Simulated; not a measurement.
# C3H5FN2: inputs that go wrong

3 inputs were typed for C3H5FN2. Each is run as it stands; the log then has to tell whether the result can be used.

Program: an electronic-structure code, Gaussian basis. Level of theory: the settings change from run to run. These are calculated values, not measurements.

## 1. The geometry

The geometry comes from an earlier relaxation with PBE0-D4 in a triple-zeta def2 set; it is a stationary point, not always the lowest conformer.

SMILES `CN(C#N)CF`, 11 atoms, charge 0, spin multiplicity 1.

Atoms are counted from 1 here; the program's logs count them from 0.

Bond lengths: C1–N2 1.458 Å, C1–H7 1.089 Å, C1–H8 1.093 Å, C1–H9 1.091 Å, N2–C3 1.333 Å, N2–C5 1.419 Å, C3–N4 1.155 Å, C5–F6 1.384 Å, C5–H10 1.092 Å, C5–H11 1.090 Å. Angles: N2–C1–H7 109.1°, N2–C1–H8 111.9°, N2–C1–H9 108.4°, H7–C1–H8 109.4°, H7–C1–H9 108.8°, H8–C1–H9 109.2°, C1–N2–C3 117.6°, C1–N2–C5 118.4°, C3–N2–C5 118.0°, N2–C3–N4 177.8°, N2–C5–F6 112.0°, N2–C5–H10 109.0°, N2–C5–H11 109.5°, F6–C5–H10 107.0°, F6–C5–H11 107.9°, H10–C5–H11 111.3°.

## 2. Attempt 1

in.yaml reads:

```yaml
crystal:
  periodic: [false, false, false]
  atoms:
    - {symbol: C, position_ang: [0.231250, -1.218196, 0.465451]}
    - {symbol: N, position_ang: [0.071361, -0.029027, -0.363016]}
    - {symbol: C, position_ang: [-0.774855, -0.100965, -1.391059]}
    - {symbol: N, position_ang: [-1.475650, -0.179188, -2.305930]}
    - {symbol: C, position_ang: [0.295514, 1.241027, 0.228189]}
    - {symbol: F, position_ang: [-0.672547, 1.554128, 1.165841]}
    - {symbol: H, position_ang: [0.278875, -2.096078, -0.176737]}
    - {symbol: H, position_ang: [-0.590511, -1.333612, 1.176436]}
    - {symbol: H, position_ang: [1.170780, -1.132155, 1.012910]}
    - {symbol: H, position_ang: [1.253872, 1.226185, 0.751892]}
    - {symbol: H, position_ang: [0.277112, 2.010882, -0.543476]}
basis:
  gaussian: {orbitals: STO-3G}
hamiltonian: {xc: {name: HF}}
correlation: {active_space: {window: {electrons: 40, orbitals: 30}}}
output: {forces: true}
```

Command:

```sh
$ dft run in.yaml --threads 4 --pin off --events-out ev --progress --plain --max-ram 10444MiB
```

What it wrote:

```text
Functional definition: HF
  name "HF"
  cite "Fock, Z. Phys. 61, 126 (1930) doi:10.1007/BF01340294"
  parent pbe
  exchange = exact_x
  correlation = 0
498 factors; integrals over basis functions are off by at most 3.9e-5 eV
mean field evaluation 1: about -8717.2284 eV, gradient 4.5e1 eV
mean field evaluation 2: about -8717.5153 eV, gradient 4.5e1 eV
mean field evaluation 4: about -8723.9578 eV, gradient 4.2e0 eV
mean field evaluation 8: about -8724.0383 eV, gradient 1.7e-1 eV
mean field -8724.03867083 eV, -320.6025077873 hartree, gradient 9.2e-7 eV, S^2 0.000000; 0 other end points of the search recorded, 0 dependent functions left out
reference -8724.03867083 eV, -320.6025077873 hartree; 23, 23 occupied and 12, 12 virtual orbitals, 498 factors
Error: with its determinants' occupation strings and the model space of its search, the run needs 172.00 GiB of memory, and 10.19 GiB are given
refused for memory
```

Wall time 13 s (4 threads of INTEL XEON PLATINUM 8581C at 2.30GHz, shared host); peak memory 0.8 GiB.

Diagnosis: The run stopped with a refusal. Its message: «with its determinants' occupation strings and the model space of its search, the run needs 172.00 GiB of memory, and 10.19 GiB are given» The job doesn't fit into the memory allowed. It asks for 172.00 GiB, and 10.19 GiB are there. Fix: give it more memory, or shrink what the message names as the largest carriers.

## 3. Attempt 2

in.yaml reads:

```yaml
crystal:
  periodic: [false, false, false]
  atoms:
    - {symbol: C, position_ang: [0.436999, -2.302057, 0.879574]}
    - {symbol: N, position_ang: [0.134852, -0.054853, -0.686002]}
    - {symbol: C, position_ang: [-1.464265, -0.190797, -2.628722]}
    - {symbol: N, position_ang: [-2.788575, -0.338617, -4.357579]}
    - {symbol: C, position_ang: [0.558441, 2.345201, 0.431215]}
    - {symbol: F, position_ang: [-1.270930, 2.936878, 2.203120]}
    - {symbol: H, position_ang: [0.526997, -3.961015, -0.333985]}
    - {symbol: H, position_ang: [-1.115904, -2.520162, 2.223143]}
    - {symbol: H, position_ang: [2.212455, -2.139463, 1.914124]}
    - {symbol: H, position_ang: [2.369475, 2.317155, 1.420870]}
    - {symbol: H, position_ang: [0.523665, 3.800018, -1.027022]}
basis:
  gaussian: {orbitals: STO-3G}
magnetization: {spin_polarized: true, initial_magnetization: 2}
hamiltonian: {xc: {name: wB97X-V}, pseudopotentials: {relativity: none}}
output: {forces: true}
```

Launched as before.

What it wrote, shortened:

```text
Functional definition: wB97X-V
  name "wB97X-V"
  cite "Mardirossian & Head-Gordon, Phys. Chem. Chem. Phys. 16, 9904 (2014) doi:10.1039/C3CP54374A"
  cite "Becke, J. Chem. Phys. 107, 8554 (1997) doi:10.1063/1.475007"
  cite "Vydrov & Van Voorhis, J. Chem. Phys. 133, 244103 (2010) doi:10.1063/1.3521275"
[...]
      + integral(e_c_pw_opposite_spin*poly(b97_u_opposite, cos0, cos1)) + vv10(b, c)
449 factors; integrals over basis functions are off by at most 4.1e-5 eV
170 factors; integrals over basis functions are off by at most 1.3e-6 eV
[...]
mean field -8722.15775500 eV, -320.5333854055 hartree, gradient 1.9e-10 eV, S^2 7.843457; 8 other end points of the search recorded, 0 dependent functions left out
[...]
reference -8722.15775565 eV, -320.5333854293 hartree; 24, 22 occupied and 11, 13 virtual orbitals, 449 factors
Total energy: -8722.15775565 eV, -320.5333854293 hartree
[...]
Atom 1 at     0.134852    -0.054853    -0.686002 Å, force    -0.239711    -0.001962    -0.081166 eV/Å
Atom 2 at    -1.464265    -0.190797    -2.628722 Å, force    -0.972059    -0.119824    -1.295947 eV/Å
Atom 3 at    -2.788575    -0.338617    -4.357579 Å, force     1.333748     0.149314     1.738487 eV/Å
Atom 4 at     0.558441     2.345201     0.431215 Å, force     1.364197     1.337368    -0.222355 eV/Å
Atom 5 at    -1.270930     2.936878     2.203120 Å, force     0.350118    -0.128747    -0.349181 eV/Å
Atom 6 at     0.526997    -3.961015    -0.333985 Å, force    -0.102427     1.845510     1.323730 eV/Å
Atom 7 at    -1.115904    -2.520162     2.223143 Å, force     1.649909     0.251989    -1.445259 eV/Å
Atom 8 at     2.212455    -2.139463     1.914124 Å, force    -1.936687    -0.162983    -1.137706 eV/Å
Atom 9 at     2.369475     2.317155     1.420870 Å, force    -1.890823     0.028920    -1.106848 eV/Å
Atom 10 at     0.523665     3.800018    -1.027022 Å, force     0.093401    -1.587439     1.538871 eV/Å
Dipole moment:    -0.038134    -0.027882    -0.057072 e Å
```

Wall time 36 s (4 threads of INTEL XEON PLATINUM 8581C at 2.30GHz, shared host).

What is wrong: It ended without an error, which proves nothing about the input. The coordinates are in bohr but typed as ångström. The shortest distance is 2.06 Å (C1–H7), against 1.09 Å in the relaxed molecule. It also asks for charge 0 and multiplicity 3, another species or state than the molecule above. Its energy is no property of the relaxed molecule. Fix: take the coordinates from the file in ångström, and set charge and spin to those of the species named.

## 4. Attempt 3

in.yaml reads:

```yaml
crystal:
  periodic: [false, false, false]
  atoms:
    - {symbol: C, position_ang: [0.231250, -1.218196, 0.465451]}
    - {symbol: N, position_ang: [0.071361, -0.029027, -0.363016]}
    - {symbol: C, position_ang: [-0.774855, -0.100965, -1.391059]}
    - {symbol: N, position_ang: [-1.475650, -0.179188, -2.305930]}
    - {symbol: C, position_ang: [0.295514, 1.241027, 0.228189]}
    - {symbol: F, position_ang: [-0.672547, 1.554128, 1.165841]}
    - {symbol: H, position_ang: [0.278875, -2.096078, -0.176737]}
    - {symbol: H, position_ang: [-0.590511, -1.333612, 1.176436]}
    - {symbol: H, position_ang: [1.170780, -1.132155, 1.012910]}
    - {symbol: H, position_ang: [1.253872, 1.226185, 0.751892]}
    - {symbol: H, position_ang: [0.277112, 2.010882, -0.543476]}
basis:
  gaussian: {orbitals: def2-SVP}
total_charge: -1
magnetization: {spin_polarized: true, initial_magnetization: 2}
hamiltonian: {xc: {name: wB97X-V}, pseudopotentials: {relativity: none}}
```

Launched as before.

What it wrote:

```text
Error: a molecule whose nuclei and cores have a total charge of 46 cannot have a net charge of -1 together with 2 unpaired electrons
```

Run time: 0.05 s. Hardware: 4 threads of INTEL XEON PLATINUM 8581C at 2.30GHz, shared host.

What is wrong: The program refused the input. The number of unpaired electrons doesn't fit the electron count. Fix: make charge and initial_magnetization agree: an even electron count takes an even number of unpaired electrons.

## 5. How the tries ended

```
attempt             level      ended                                                            cause    time
      1         HF/STO-3G    refused                      the job doesn't fit into the memory allowed    13 s
      2    wB97X-V/STO-3G  converged                the coordinates are in bohr but typed as ångström    36 s
      3  wB97X-V/def2-SVP    refused  the number of unpaired electrons doesn't fit the electron count  0.05 s
```

**Reading.** 2 refused, 1 converged. The dangerous case is the input that converges on a wrong geometry, charge, spin, basis or grid: often only a look at the input shows it.

Hardware for the timed run behind this: 4 threads of Intel Xeon Platinum 8581C. The machine was shared, and the program was a development build.
